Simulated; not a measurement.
# H2Cl (doublet): correlated methods under varied settings at distance H1–H2 along a hydrogen transfer = 0.745 Å

Aim: run H2Cl (doublet) at one geometry under a spread of methods and options, and see what each costs and gives.

The runs use an electronic-structure code, Gaussian basis; the settings change from run to run.

7 further runs of the same task are left out: 7 that didn't finish.

## 1. The geometry

The geometry derives from fragments relaxed apart (PBE0/def2-TZVP) and kept rigid, so it is no stationary point. A hydrogen atom is moved between rigid fragments.

3 atoms, charge 0, spin multiplicity 2.

Atoms are counted from 1 here; the program's logs count them from 0.

Bond lengths: H1–H2 0.745 Å.

Coordinates:

| atom | x (Å) | y (Å) | z (Å) |
| --- | --- | --- | --- |
| H1 | 0.0000 | 0.0000 | -1.0520 |
| H2 | 0.0000 | 0.0000 | -0.3070 |
| Cl3 | 0.0000 | 0.0000 | 1.3590 |

## 2. MRCISD+Q(1,3)/cc-pVDZ

File in.yaml:

```yaml
crystal:
  periodic: [false, false, false]
  atoms:
    - {symbol: H, position_ang: [0.000000, 0.000000, -1.052000]}
    - {symbol: H, position_ang: [0.000000, 0.000000, -0.307000]}
    - {symbol: Cl, position_ang: [0.000000, 0.000000, 1.359000]}
basis:
  gaussian: {orbitals: cc-pVDZ}
magnetization: {spin_polarized: false, initial_magnetization: 1}
hamiltonian: {pseudopotentials: {relativity: scalar}}
correlation: {method: fic_mrcisd_q, electrons: valence, active_space: {window: {electrons: 1, orbitals: 3}}}
```

Launch:

```
dft run in.yaml --threads 1 --pin off --events-out ev --progress --plain --max-ram 2393MiB
```

What it wrote (excerpt; [...] marks lines left out):

```text
Functional definition: HF
  name "HF"
  cite "Fock, Z. Phys. 61, 126 (1930) doi:10.1007/BF01340294"
  parent pbe
[...]
279 factors; integrals over basis functions are off by at most 1.5e-3 eV
[...]
mean field -12566.49210194 eV, -461.8100668720 hartree, gradient 2.0e-6 eV, S^2 0.750000; 7 other end points of the search recorded, 0 dependent functions left out
reference -12566.49210194 eV, -461.8100668720 hartree; 10, 9 occupied and 18, 19 virtual orbitals, 279 factors
state -12566.49210194 eV, -461.8100668720 hartree
contracted CI cycle   1: correlation 0.00000000 eV, 0.0000000000 hartree, residual 1.82e1 eV
contracted CI cycle   2: correlation -4.48841137 eV, -0.1649460755 hartree, residual 2.18e0 eV
contracted CI cycle   3: correlation -4.57312181 eV, -0.1680591267 hartree, residual 5.30e-1 eV
contracted CI cycle   4: correlation -4.57806736 eV, -0.1682408724 hartree, residual 1.28e-1 eV
contracted CI cycle   5: correlation -4.57854291 eV, -0.1682583486 hartree, residual 5.14e-2 eV
contracted CI cycle   6: correlation -4.57859788 eV, -0.1682603688 hartree, residual 1.47e-2 eV
contracted CI cycle   7: correlation -4.57860134 eV, -0.1682604958 hartree, residual 3.72e-3 eV
contracted CI cycle   8: correlation -4.57860154 eV, -0.1682605031 hartree, residual 8.82e-4 eV
state -12566.49210194 eV, -461.8100668720 hartree; corrected -12571.39370400 eV, -461.9901974253 hartree
WARN: 2 active orbitals are nearly empty or full. The corrections depend on them more than the energy does, and are more stable in an active space without them
Total energy: -12571.39370400 eV, -461.9901974253 hartree
Relativity: scalar
```

It took 0.6 s on 1 thread of Intel Xeon Platinum 8375C at 2.90GHz, shared host.

From the report: 3 determinants; active occupations 1.00, 0.00, 0.00. The report marks this result as in doubt.

## 3. CCSD(T) on ROHF/cc-pVTZ

File in.yaml:

```yaml
crystal:
  periodic: [false, false, false]
  atoms:
    - {symbol: H, position_ang: [0.000000, 0.000000, -1.052000]}
    - {symbol: H, position_ang: [0.000000, 0.000000, -0.307000]}
    - {symbol: Cl, position_ang: [0.000000, 0.000000, 1.359000]}
basis:
  gaussian: {orbitals: cc-pVTZ}
magnetization: {spin_polarized: false, initial_magnetization: 1}
correlation: {method: ccsd_t, electrons: outside_noble_gas}
scf: {lower_state_search: full}
```

Same command.

What it wrote (excerpt; [...] marks lines left out):

```text
Functional definition: HF
  name "HF"
  cite "Fock, Z. Phys. 61, 126 (1930) doi:10.1007/BF01340294"
  parent pbe
[...]
343 factors; integrals over basis functions are off by at most 1.2e-3 eV
[...]
mean field -12533.13117650 eV, -460.5840754750 hartree, gradient 9.6e-6 eV, S^2 0.750000; 10 other end points of the search recorded, 0 dependent functions left out
[...]
determinant -12533.13117650 eV, -460.5840754750 hartree, with singles and doubles -12539.71763291 eV, -460.8261232837 hartree
determinant -12532.32073121 eV, -460.5542921600 hartree, with singles and doubles -12538.75303300 eV, -460.7906748907 hartree
5 core orbitals not correlated: weight in the atoms' cores, before any rotation towards them, 1.000 or more for the frozen orbitals, at most 0.000 for the correlated occupied ones
reference -12533.13117650 eV, -460.5840754750 hartree; 5, 4 occupied and 52, 53 virtual orbitals, 343 factors
second order -5.65183823 eV of doubles, -0.11815303 eV of singles
cycle   1  -6.51735372 eV  change   -2.3e-1 eV  update   1.3e-2
[...]
cycle   8  -6.52556889 eV  change   -4.3e-6 eV  update   6.9e-6
perturbative correction -0.20084157 eV, -0.0073807917 hartree
Total energy: -12539.85758696 eV, -460.8312665000 hartree
```

Run time: 3 s. Hardware: 1 thread of Intel Xeon Platinum 8375C at 2.90GHz, shared host.

From the report: correlation -6.7264 eV; T1 0.023; largest double amplitude 0.06.

## 4. CCSDTQ/STO-3G

File in.yaml:

```yaml
crystal:
  periodic: [false, false, false]
  atoms:
    - {symbol: H, position_ang: [0.000000, 0.000000, -1.052000]}
    - {symbol: H, position_ang: [0.000000, 0.000000, -0.307000]}
    - {symbol: Cl, position_ang: [0.000000, 0.000000, 1.359000]}
basis:
  gaussian: {orbitals: STO-3G}
magnetization: {spin_polarized: true, initial_magnetization: 1}
hamiltonian: {xc: {name: PBE0}}
correlation: {method: ccsdtq, electrons: all}
```

Launched as before.

What it wrote (excerpt; [...] marks lines left out):

```text
Functional definition: PBE0
  name "PBE0"
  cite "Adamo & Barone, J. Chem. Phys. 110, 6158 (1999) doi:10.1063/1.478522"
  cite "Perdew, Burke & Ernzerhof, Phys. Rev. Lett. 77, 3865 (1996) doi:10.1103/PhysRevLett.77.3865"
  parent pbe
[...]
158 factors; integrals over basis functions are off by at most 7.3e-8 eV
[...]
mean field -12412.04612518 eV, -456.1342819132 hartree, gradient 1.1e-6 eV, S^2 0.752696; 2 other end points of the search recorded, 0 dependent functions left out
reference -12398.21417792 eV, -455.6259672270 hartree; 10, 9 occupied and 1, 2 virtual orbitals, 158 factors
second order -0.35317675 eV of doubles, -0.06735294 eV of singles
cycle   1  -0.57032127 eV  change   -1.5e-1 eV  update   3.6e-2
[...]
cycle   8  -0.66312957 eV  change   -1.1e-6 eV  update   1.5e-6
Total energy: -12398.87730749 eV, -455.6503367894 hartree
```

Wall time 4.4 s (1 thread of Intel Xeon Platinum 8375C at 2.90GHz, shared host).

From the report: ⟨S²⟩ of the determinant 0.753 (pure doublet: 0.75); correlation -0.6631 eV; T1 0.015; largest double amplitude 0.08. The orbitals are Kohn-Sham ones, so correlation energy and T1 don't compare with those on Hartree-Fock orbitals.

## 5. MRCISD+Q(1,8)/6-31G*

File in.yaml:

```yaml
crystal:
  periodic: [false, false, false]
  atoms:
    - {symbol: H, position_ang: [0.000000, 0.000000, -1.052000]}
    - {symbol: H, position_ang: [0.000000, 0.000000, -0.307000]}
    - {symbol: Cl, position_ang: [0.000000, 0.000000, 1.359000]}
basis:
  gaussian: {orbitals: "6-31G*"}
magnetization: {spin_polarized: false, initial_magnetization: 1}
correlation: {method: fic_mrcisd_q, electrons: outside_noble_gas, active_space: {window: {electrons: 1, orbitals: 8}, states: [{multiplicity: 2, weights: [0.5, 0.5, 0.5]}]}}
```

Same command.

What it wrote (excerpt; [...] marks lines left out):

```text
Functional definition: HF
  name "HF"
  cite "Fock, Z. Phys. 61, 126 (1930) doi:10.1007/BF01340294"
  parent pbe
[...]
360 factors; integrals over basis functions are off by at most 7.9e-8 eV
[...]
mean field -12531.96160706 eV, -460.5410945909 hartree, gradient 1.6e-6 eV, S^2 0.750000; 7 other end points of the search recorded, 0 dependent functions left out
reference -12531.96160706 eV, -460.5410945909 hartree; 10, 9 occupied and 13, 14 virtual orbitals, 360 factors
state -12531.75686076 eV, -460.5335703031 hartree
state -12519.06788954 eV, -460.0672592114 hartree
state -12513.14203527 eV, -459.8494880839 hartree
contracted CI cycle   1: correlation 0.00000000 eV, 0.0000000000 hartree, residual 1.77e1 eV
contracted CI cycle   2: correlation -4.13659525 eV, -0.1520170717 hartree, residual 2.83e0 eV
contracted CI cycle   3: correlation -4.26613585 eV, -0.1567776010 hartree, residual 5.84e-1 eV
[...]
contracted CI cycle  31: correlation -5.19497253 eV, -0.1909117190 hartree, residual 1.88e-3 eV
contracted CI cycle  32: correlation -5.19497240 eV, -0.1909117146 hartree, residual 2.24e-3 eV
contracted CI cycle  33: correlation -5.19497249 eV, -0.1909117178 hartree, residual 7.38e-4 eV
contracted CI cycle  34: correlation -5.19497251 eV, -0.1909117184 hartree, residual 4.71e-4 eV
contracted CI cycle  35: correlation -5.19497250 eV, -0.1909117180 hartree, residual 7.83e-4 eV
contracted CI cycle  36: correlation -5.19497251 eV, -0.1909117184 hartree, residual 2.70e-4 eV
contracted CI cycle  37: correlation -5.19497251 eV, -0.1909117185 hartree, residual 1.59e-4 eV
contracted CI cycle  38: correlation -5.19497250 eV, -0.1909117183 hartree, residual 1.28e-3 eV
contracted CI cycle  39: correlation -5.19497251 eV, -0.1909117185 hartree, residual 9.37e-5 eV
state -12513.14203527 eV, -459.8494880839 hartree; corrected -12520.31386000 eV, -460.1130477815 hartree
WARN: 5 active orbitals are nearly empty or full. The corrections depend on them more than the energy does, and are more stable in an active space without them
Total energy: -12527.66357586 eV, -460.3831448576 hartree
```

Wall time 7 s (1 thread of Intel Xeon Platinum 8375C at 2.90GHz, shared host).

From the report: 5 determinants; active occupations (of the averaged states) 0.33, 0.33, 0.33, 0.00, 0.00, 0.00, 0.00, 0.00. The report marks this result as in doubt.

## 6. BCCD on UHF/def2-TZVP

File in.yaml:

```yaml
crystal:
  periodic: [false, false, false]
  atoms:
    - {symbol: H, position_ang: [0.000000, 0.000000, -1.052000]}
    - {symbol: H, position_ang: [0.000000, 0.000000, -0.307000]}
    - {symbol: Cl, position_ang: [0.000000, 0.000000, 1.359000]}
basis:
  gaussian: {orbitals: def2-TZVP}
magnetization: {spin_polarized: true, initial_magnetization: 1}
correlation: {method: bccd, electrons: valence}
scf: {lower_state_search: light}
output: {forces: true}
```

The command is unchanged.

What it wrote (excerpt; [...] marks lines left out):

```text
Functional definition: HF
  name "HF"
  cite "Fock, Z. Phys. 61, 126 (1930) doi:10.1007/BF01340294"
  parent pbe
[...]
308 factors; integrals over basis functions are off by at most 1.7e-3 eV
[...]
mean field -12533.09966584 eV, -460.5829174797 hartree, gradient 2.2e-6 eV, S^2 0.773800; 9 other end points of the search recorded, 0 dependent functions left out
determinant -12533.09966584 eV, -460.5829174797 hartree, with singles and doubles -12539.24803205 eV, -460.8088657704 hartree
determinant -12532.22883391 eV, -460.5509149964 hartree, with singles and doubles -12538.26583065 eV, -460.7727705346 hartree
5 core orbitals not correlated: weight in the atoms' cores, before any rotation towards them, 1.000 or more for the frozen orbitals, at most 0.000 for the correlated occupied ones
reference -12533.09966584 eV, -460.5829174797 hartree; 5, 4 occupied and 39, 40 virtual orbitals, 308 factors
second order -5.32184283 eV of doubles, -0.00000000 eV of singles
cycle   1  -6.14430736 eV  change    4.1e-3 eV  update   3.8e-3
[...]
cycle  10  -6.14304857 eV  change    2.2e-7 eV  update   2.4e-7
[...]
Total energy: -12539.24271442 eV, -460.8086703508 hartree
Atom 0 at     0.000000     0.000000    -1.052000 Å, force    -0.000000    -0.000000    -1.361946 eV/Å
Atom 1 at     0.000000     0.000000    -0.307000 Å, force     0.000000     0.000000     0.319528 eV/Å
Atom 2 at     0.000000     0.000000     1.359000 Å, force     0.000000    -0.000000     1.042418 eV/Å
Dipole moment:     0.000000    -0.000000    -0.179306 e Å
```

Wall time 4.5 s (1 thread of Intel Xeon Platinum 8375C at 2.90GHz, shared host).

From the report: ⟨S²⟩ of the determinant 0.774 (pure doublet: 0.75); correlation -6.1430 eV; largest double amplitude 0.05.

## 7. BCCD on UHF/def2-SVP

Edit in.yaml of step 6 so:

```diff
@@ -7,6 +7,4 @@
 basis:
-  gaussian: {orbitals: def2-TZVP}
+  gaussian: {orbitals: def2-SVP}
 magnetization: {spin_polarized: true, initial_magnetization: 1}
-correlation: {method: bccd, electrons: valence}
-scf: {lower_state_search: light}
-output: {forces: true}
+correlation: {method: bccd, electrons: all}
```

Same command.

What it wrote (excerpt; [...] marks lines left out):

```text
Functional definition: HF
  name "HF"
  cite "Fock, Z. Phys. 61, 126 (1930) doi:10.1007/BF01340294"
  parent pbe
[...]
262 factors; integrals over basis functions are off by at most 1.6e-3 eV
[...]
mean field -12528.69872299 eV, -460.4211858130 hartree, gradient 2.6e-6 eV, S^2 0.769423; 7 other end points of the search recorded, 0 dependent functions left out
determinant -12528.69872299 eV, -460.4211858130 hartree, with singles and doubles -12533.49292534 eV, -460.5973694998 hartree
determinant -12527.85662385 eV, -460.3902392403 hartree, with singles and doubles -12532.61118479 eV, -460.5649661320 hartree
reference -12528.69872299 eV, -460.4211858130 hartree; 10, 9 occupied and 18, 19 virtual orbitals, 262 factors
second order -4.17016801 eV of doubles, -0.00000000 eV of singles
cycle   1  -4.79095700 eV  change    3.2e-3 eV  update   2.4e-3
[...]
cycle   6  -4.79036011 eV  change    1.2e-5 eV  update   1.8e-5
Total energy: -12533.48908310 eV, -460.5972282999 hartree
```

Run time: 1.1 s. Hardware: 1 thread of Intel Xeon Platinum 8375C at 2.90GHz, shared host.

From the report: ⟨S²⟩ of the determinant 0.769 (pure doublet: 0.75); correlation -4.7904 eV; largest double amplitude 0.05.

## 8. BCCD(T) on UHF/6-31G*

Edit in.yaml of step 7 so:

```diff
@@ -7,4 +7,4 @@
 basis:
-  gaussian: {orbitals: def2-SVP}
+  gaussian: {orbitals: "6-31G*"}
 magnetization: {spin_polarized: true, initial_magnetization: 1}
-correlation: {method: bccd, electrons: all}
+correlation: {method: bccd_t, electrons: outside_noble_gas}
```

Same command.

What it wrote (excerpt; [...] marks lines left out):

```text
Functional definition: HF
  name "HF"
  cite "Fock, Z. Phys. 61, 126 (1930) doi:10.1007/BF01340294"
  parent pbe
[...]
228 factors; integrals over basis functions are off by at most 1.0e-3 eV
[...]
mean field -12532.14476784 eV, -460.5478256253 hartree, gradient 2.3e-6 eV, S^2 0.769815; 7 other end points of the search recorded, 0 dependent functions left out
determinant -12532.14476784 eV, -460.5478256253 hartree, with singles and doubles -12536.26209654 eV, -460.6991346643 hartree
determinant -12531.25678012 eV, -460.5151926784 hartree, with singles and doubles -12535.28278588 eV, -460.6631456612 hartree
5 core orbitals not correlated: weight in the atoms' cores, before any rotation towards them, 1.000 or more for the frozen orbitals, at most 0.000 for the correlated occupied ones
reference -12532.14476784 eV, -460.5478256253 hartree; 5, 4 occupied and 13, 14 virtual orbitals, 228 factors
second order -3.49069998 eV of doubles, -0.00000000 eV of singles
cycle   1  -4.11480885 eV  change    2.5e-3 eV  update   3.0e-3
[...]
cycle   7  -4.11405514 eV  change   -1.2e-6 eV  update   3.8e-6
perturbative correction -0.06135383 eV, -0.0022547118 hartree
Total energy: -12536.32017682 eV, -460.7012690751 hartree
```

It took 0.72 s on 1 thread of Intel Xeon Platinum 8375C at 2.90GHz, shared host.

From the report: ⟨S²⟩ of the determinant 0.770 (pure doublet: 0.75); correlation -4.1754 eV; largest double amplitude 0.06.

## 9. CCSDT on ROHF/cc-pVDZ

File in.yaml:

```yaml
crystal:
  periodic: [false, false, false]
  atoms:
    - {symbol: H, position_ang: [0.000000, 0.000000, -1.052000]}
    - {symbol: H, position_ang: [0.000000, 0.000000, -0.307000]}
    - {symbol: Cl, position_ang: [0.000000, 0.000000, 1.359000]}
basis:
  gaussian: {orbitals: cc-pVDZ}
magnetization: {spin_polarized: false, initial_magnetization: 1}
correlation: {method: ccsdt, electrons: outside_noble_gas}
scf: {omitted_lower_state_checks: [cluster_reference]}
output: {forces: true}
```

Same command.

What it wrote (excerpt; [...] marks lines left out):

```text
Functional definition: HF
  name "HF"
  cite "Fock, Z. Phys. 61, 126 (1930) doi:10.1007/BF01340294"
  parent pbe
[...]
469 factors; integrals over basis functions are off by at most 1.8e-7 eV
[...]
mean field -12532.65380465 eV, -460.5665323830 hartree, gradient 2.7e-6 eV, S^2 0.750000; 7 other end points of the search recorded, 0 dependent functions left out
5 core orbitals not correlated: weight in the atoms' cores, before any rotation towards them, 1.000 or more for the frozen orbitals, at most 0.000 for the correlated occupied ones
reference -12532.65380465 eV, -460.5665323830 hartree; 5, 4 occupied and 18, 19 virtual orbitals, 469 factors
second order -4.07742682 eV of doubles, -0.10110015 eV of singles
cycle   1  -4.66141206 eV  change   -4.8e-1 eV  update   4.9e-2
[...]
cycle  12  -4.88419586 eV  change    9.9e-8 eV  update   3.8e-7
[...]
Total energy: -12537.53800051 eV, -460.7460232702 hartree
Atom 0 at     0.000000     0.000000    -1.052000 Å, force    -0.000000     0.000000    -2.028719 eV/Å
Atom 1 at     0.000000     0.000000    -0.307000 Å, force     0.000000    -0.000000     0.954808 eV/Å
Atom 2 at     0.000000     0.000000     1.359000 Å, force     0.000000     0.000000     1.073912 eV/Å
Dipole moment:    -0.000000    -0.000000    -0.171164 e Å
Checks for a lower state left out: cluster_reference
```

Run time: 8.5 s. Hardware: 1 thread of Intel Xeon Platinum 8375C at 2.90GHz, shared host.

From the report: correlation -4.8842 eV; T1 0.021; largest double amplitude 0.05.

## 10. The runs in one table

Where basis and cores are those of an earlier UCCSDT(Q)/cc-pVTZ run (-12539.8840 eV), and the state is the same kind, the miss against it is given. † marks a result that the program doubts.

| level | correlated | functions | energy (eV) | from UCCSDT(Q) (meV) | time |
| --- | --- | --- | --- | --- | --- |
| MRCISD+Q(1,3)/cc-pVDZ (relativity set) † | valence | 28 | -12571.3937 |  | 0.6 s |
| CCSD(T) on ROHF/cc-pVTZ | outside noble gas | 62 | -12539.8576 | 26.4 | 3 s |
| CCSDTQ/STO-3G (on PBE0 orbitals) | all | 11 | -12398.8773 |  | 4.4 s |
| MRCISD+Q(1,8)/6-31G* (mean of several states) † | outside noble gas | 23 | -12527.6636 |  | 7 s |
| BCCD on UHF/def2-TZVP | valence | 49 | -12539.2427 |  | 4.5 s |
| BCCD on UHF/def2-SVP | all | 28 | -12533.4891 |  | 1.1 s |
| BCCD(T) on UHF/6-31G* | outside noble gas | 23 | -12536.3202 |  | 0.72 s |
| CCSDT on ROHF/cc-pVDZ | outside noble gas | 28 | -12537.5380 |  | 8.5 s |

## 11. Summary of results

| quantity | value |
| --- | --- |
| runs | 8 |
| quickest | MRCISD+Q(1,3)/cc-pVDZ (relativity set) †, 0.6 s |
| slowest | CCSDT on ROHF/cc-pVDZ, 8.5 s |

What this shows: Total energies in different bases, with other cores or another treatment of relativity can't be set against each other. CCSDT on ROHF/cc-pVDZ took 14 times as long as MRCISD+Q(1,3)/cc-pVDZ (relativity set) †; the jobs differ in more than the method.
